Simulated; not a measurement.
# P₂ (triplet): correlated methods under varied settings at distance P1–P2 = 3.712 Å, part 2 of 2

Gaussian basis; the settings change from run to run. The steps go on from the part before.

## 6. CCSDT on UHF/6-31G

Input file in.yaml:

```yaml
crystal:
  periodic: [false, false, false]
  atoms:
    - {symbol: P, position_ang: [0.000000, 0.000000, 0.000000]}
    - {symbol: P, position_ang: [0.000000, 0.000000, 3.712000]}
basis:
  gaussian: {orbitals: 6-31G, fitting: {mean_field: def2-universal-jkfit}}
magnetization: {spin_polarized: true, initial_magnetization: 2}
correlation: {method: ccsdt, electrons: valence}
output: {forces: true}
```

Launch:

```sh
> dft run in.yaml --threads 1 --pin off --events-out ev --progress --plain --max-ram 2393MiB
```

Standard output:

```text
Functional definition: HF
  name "HF"
  cite "Fock, Z. Phys. 61, 126 (1930) doi:10.1007/BF01340294"
  parent pbe
  exchange = exact_x
  correlation = 0
256 factors; integrals over basis functions are off by at most 4.5e-3 eV
mean field evaluation 1: about -18533.3450 eV, gradient 3.2e0 eV
mean field evaluation 2: about -18533.4861 eV, gradient 1.1e0 eV
mean field evaluation 4: about -18533.5077 eV, gradient 1.2e-3 eV
mean field evaluation 8: about -18533.5077 eV, gradient 1.3e-3 eV
mean field evaluation 16: about -18538.0324 eV, gradient 5.1e0 eV
mean field evaluation 32: about -18539.6984 eV, gradient 1.3e0 eV
mean field evaluation 64: about -18533.3450 eV, gradient 3.2e0 eV
mean field evaluation 96: about -18538.6013 eV, gradient 2.3e-1 eV
mean field evaluation 128: about -18536.1975 eV, gradient 1.4e0 eV
mean field evaluation 160: about -18539.9254 eV, gradient 1.7e0 eV
mean field evaluation 192: about -18535.8018 eV, gradient 3.1e-1 eV
mean field evaluation 224: about -18539.9724 eV, gradient 3.8e-2 eV
mean field evaluation 256: about -18539.8268 eV, gradient 2.9e-2 eV
mean field evaluation 288: about -18538.7434 eV, gradient 1.6e-1 eV
mean field evaluation 320: about -18538.7139 eV, gradient 2.4e-3 eV
mean field evaluation 352: about -18538.7139 eV, gradient 3.9e-3 eV
mean field evaluation 384: about -18538.7428 eV, gradient 2.5e-1 eV
mean field evaluation 416: about -18538.5821 eV, gradient 6.0e-1 eV
mean field evaluation 448: about -18538.5262 eV, gradient 8.5e-4 eV
mean field evaluation 480: about -18537.4605 eV, gradient 1.2e-2 eV
mean field evaluation 512: about -18537.3407 eV, gradient 3.5e-3 eV
mean field evaluation 544: about -18538.5102 eV, gradient 2.3e-3 eV
mean field evaluation 576: about -18535.9308 eV, gradient 2.5e-1 eV
mean field evaluation 608: about -18535.7553 eV, gradient 1.4e-1 eV
mean field evaluation 640: about -18535.4081 eV, gradient 2.4e-1 eV
mean field evaluation 672: about -18535.3164 eV, gradient 5.5e-1 eV
mean field evaluation 704: about -18539.8269 eV, gradient 2.8e-4 eV
mean field evaluation 736: about -18538.7442 eV, gradient 1.3e-2 eV
mean field evaluation 768: about -18538.5429 eV, gradient 2.3e-1 eV
mean field evaluation 800: about -18537.4502 eV, gradient 4.2e-2 eV
mean field evaluation 832: about -18537.2789 eV, gradient 1.8e-3 eV
mean field evaluation 864: about -18536.4179 eV, gradient 5.0e-4 eV
mean field evaluation 896: about -18536.1630 eV, gradient 1.9e-1 eV
mean field evaluation 928: about -18539.9432 eV, gradient 9.5e-2 eV
mean field evaluation 960: about -18538.6871 eV, gradient 8.9e-1 eV
mean field evaluation 992: about -18538.6206 eV, gradient 7.7e-1 eV
mean field evaluation 1024: about -18538.5840 eV, gradient 1.2e-2 eV
mean field evaluation 1056: about -18538.6561 eV, gradient 3.0e-1 eV
mean field evaluation 1088: about -18538.6194 eV, gradient 7.8e-2 eV
mean field evaluation 1120: about -18538.5956 eV, gradient 2.8e-1 eV
mean field evaluation 1152: about -18538.6342 eV, gradient 9.3e-2 eV
mean field -18539.97243458 eV, -681.3314201262 hartree, gradient 7.2e-7 eV, S^2 3.950603; 37 other end points of the search recorded, 0 dependent functions left out
determinant -18539.97243458 eV, -681.3314201262 hartree, with singles and doubles -18542.25781170 eV, -681.4154061861 hartree
determinant -18539.82685987 eV, -681.3260703543 hartree, with singles and doubles -18540.40348595 eV, -681.3472609718 hartree
determinant -18538.74422802 eV, -681.2862843676 hartree, with singles and doubles -18541.58178935 eV, -681.3905628230 hartree
determinant -18538.71394668 eV, -681.2851715490 hartree, with singles and doubles -18540.10279167 eV, -681.3362106607 hartree
determinant -18538.71373803 eV, -681.2851638812 hartree, with singles and doubles -18540.15303568 eV, -681.3380570941 hartree
determinant -18538.71227855 eV, -681.2851102463 hartree, with singles and doubles -18540.12018125 eV, -681.3368497161 hartree
determinant -18538.67416966 eV, -681.2837097702 hartree, with singles and doubles -18541.40654687 eV, -681.3841227808 hartree
determinant -18538.59134585 eV, -681.2806660513 hartree, with singles and doubles -18539.99381702 eV, -681.3322059162 hartree
determinant -18538.58420627 eV, -681.2804036769 hartree, with singles and doubles -18538.43297720 eV, -681.2748461109 hartree
determinant -18538.54391757 eV, -681.2789230942 hartree, with singles and doubles -18539.12607811 eV, -681.3003170995 hartree
determinant -18538.52620375 eV, -681.2782721233 hartree, with singles and doubles -18539.67341722 eV, -681.3204314408 hartree
determinant -18538.51020397 eV, -681.2776841422 hartree, with singles and doubles -18539.62475503 eV, -681.3186431383 hartree
determinant -18537.48623096 eV, -681.2400538282 hartree, with singles and doubles -18539.90946594 eV, -681.3291060713 hartree
determinant -18537.46053348 eV, -681.2391094633 hartree, with singles and doubles -18539.79431475 eV, -681.3248743431 hartree
determinant -18537.46003375 eV, -681.2390910985 hartree, with singles and doubles -18539.89702253 eV, -681.3286487845 hartree
determinant -18537.45022021 eV, -681.2387304576 hartree, with singles and doubles -18539.87975624 eV, -681.3280142600 hartree
determinant -18537.34068556 eV, -681.2347051336 hartree, with singles and doubles -18539.88621905 eV, -681.3282517640 hartree
determinant -18537.31561712 eV, -681.2337838853 hartree, with singles and doubles -18539.69552291 eV, -681.3212438101 hartree
determinant -18537.27917285 eV, -681.2324445831 hartree, with singles and doubles -18538.00271202 eV, -681.2590341572 hartree
determinant -18537.27890297 eV, -681.2324346654 hartree, with singles and doubles -18538.13954337 eV, -681.2640626166 hartree
determinant -18535.97468696 eV, -681.1845056109 hartree, with singles and doubles -18538.02139821 eV, -681.2597208621 hartree
determinant -18533.50765932 eV, -681.0938440173 hartree, with singles and doubles -18538.70459365 eV, -681.2848278314 hartree
determinant -18539.97243458 eV, -681.3314201262 hartree, with singles and doubles -18541.92047169 eV, -681.4030091694 hartree
determinant -18539.82685987 eV, -681.3260703543 hartree, with singles and doubles -18540.10913616 eV, -681.3364438167 hartree
determinant -18538.74422802 eV, -681.2862843676 hartree, with singles and doubles -18541.74919985 eV, -681.3967150455 hartree
determinant -18538.71394668 eV, -681.2851715490 hartree, with singles and doubles -18540.14961782 eV, -681.3379314901 hartree
determinant -18538.71373803 eV, -681.2851638812 hartree, with singles and doubles -18540.23040770 eV, -681.3409004634 hartree
determinant -18538.71227855 eV, -681.2851102463 hartree, with singles and doubles -18540.14987452 eV, -681.3379409238 hartree
determinant -18538.67416966 eV, -681.2837097702 hartree, with singles and doubles -18541.76397301 eV, -681.3972579490 hartree
determinant -18538.59134585 eV, -681.2806660513 hartree, with singles and doubles -18540.08907497 eV, -681.3357065815 hartree
determinant -18538.58420627 eV, -681.2804036769 hartree, with no singles and doubles
determinant -18538.54391757 eV, -681.2789230942 hartree, with no singles and doubles
determinant -18538.52620375 eV, -681.2782721233 hartree, with no singles and doubles
determinant -18538.51020397 eV, -681.2776841422 hartree, with no singles and doubles
determinant -18537.48623096 eV, -681.2400538282 hartree, with singles and doubles -18540.03864094 eV, -681.3338531650 hartree
determinant -18537.46053348 eV, -681.2391094633 hartree, with singles and doubles -18539.94261473 eV, -681.3303242670 hartree
determinant -18537.46003375 eV, -681.2390910985 hartree, with singles and doubles -18539.97705746 eV, -681.3315900139 hartree
determinant -18537.45022021 eV, -681.2387304576 hartree, with singles and doubles -18539.97201002 eV, -681.3314045239 hartree
determinant -18537.34068556 eV, -681.2347051336 hartree, with singles and doubles -18539.90495550 eV, -681.3289403155 hartree
determinant -18537.31561712 eV, -681.2337838853 hartree, with singles and doubles -18539.88410813 eV, -681.3281741890 hartree
determinant -18537.27917285 eV, -681.2324445831 hartree, with singles and doubles -18539.95099988 eV, -681.3306324155 hartree
determinant -18537.27890297 eV, -681.2324346654 hartree, with singles and doubles -18539.95111209 eV, -681.3306365389 hartree
determinant -18535.97468696 eV, -681.1845056109 hartree, with singles and doubles -18538.07281178 eV, -681.2616102757 hartree
determinant -18533.50765932 eV, -681.0938440173 hartree, with singles and doubles -18539.87109803 eV, -681.3276960766 hartree
determinant -18537.44292827 eV, -681.2384624839 hartree, with singles and doubles -18540.48856132 eV, -681.3503874341 hartree
determinant -18534.14456354 eV, -681.1172498158 hartree, with singles and doubles -18539.36800900 eV, -681.3092078958 hartree
10 core orbitals not correlated: weight in the atoms' cores, before any rotation towards them, 1.000 or more for the frozen orbitals, at most 0.000 for the correlated occupied ones
[... 1 line left out ...]
second order -0.72256978 eV of doubles, -0.00000000 eV of singles
[... 323 lines left out ...]
the amplitudes didn't converge, or were refused; trying again from the screening CCSD amplitudes
[... 63 lines left out ...]
WARN: these amplitudes may be one of several solutions (largest doubles amplitude 0.94, level shift 0.00 eV)
[... 2 lines left out ...]
WARN: the results are in doubt because a second pair is broken (0.83)
Total energy: -18542.10488738 eV, -681.4097863212 hartree
Atom 0 at     0.000000     0.000000     0.000000 Å, force    -0.000000     0.000000    -0.040740 eV/Å
Atom 1 at     0.000000     0.000000     3.712000 Å, force     0.000000    -0.000000     0.040740 eV/Å
Dipole moment:     0.000000     0.000000    -0.000659 e Å
In doubt: a second pair is broken (0.83)
```

Wall time 33 s (1 thread of Arm Neoverse V1, shared host).

From the report: ⟨S²⟩ of the determinant 3.951 (pure triplet: 2.00); correlation -2.1325 eV; T1 0.006; largest double amplitude 0.94. The determinant is far from a pure spin state, so its energy mixes those of several spin states (harmless only where they are near-degenerate, as at dissociation). The program marks this result as in doubt; its last lines say why.

## 7. All runs side by side

Where basis and cores are those of an earlier FCI/6-31G run (-18542.1792 eV), and the state is the same kind, the miss against it is given. † marks a result that the program doubts.

```
                                          level         correlated  functions  energy (eV)  from FCI (meV)   time
                 MRCISD+Q(relaxed)(2,6)/6-31G †                all         26  -18541.1089                   43 s
CASSCF(10,6)/6-31G* (lowest root of an average)                            38  -18535.9364                  2.4 s
                               MP2 on UHF/6-31G                all         26  -18540.8746                  1.2 s
                MRCISD+Q(relaxed)(10,7)/6-31G †  outside noble gas         26  -18543.8839         -1704.7  5.5 s
                           CCSDT on UHF/6-31G †            valence         26  -18542.1049            74.3   33 s
```

## 8. Summary of results

The summary covers parts 1 to 2.

```
quantity                                 value
    runs                                     5
quickest               MP2 on UHF/6-31G, 1.2 s
 slowest  MRCISD+Q(relaxed)(2,6)/6-31G †, 43 s
```

Total energies in different bases, with other cores or another treatment of relativity can't be set against each other. MRCISD+Q(relaxed)(2,6)/6-31G † took 34 times as long as MP2 on UHF/6-31G; the jobs differ in more than the method. Among the correlated runs with a miss given, it spans -1705 to +74 meV.
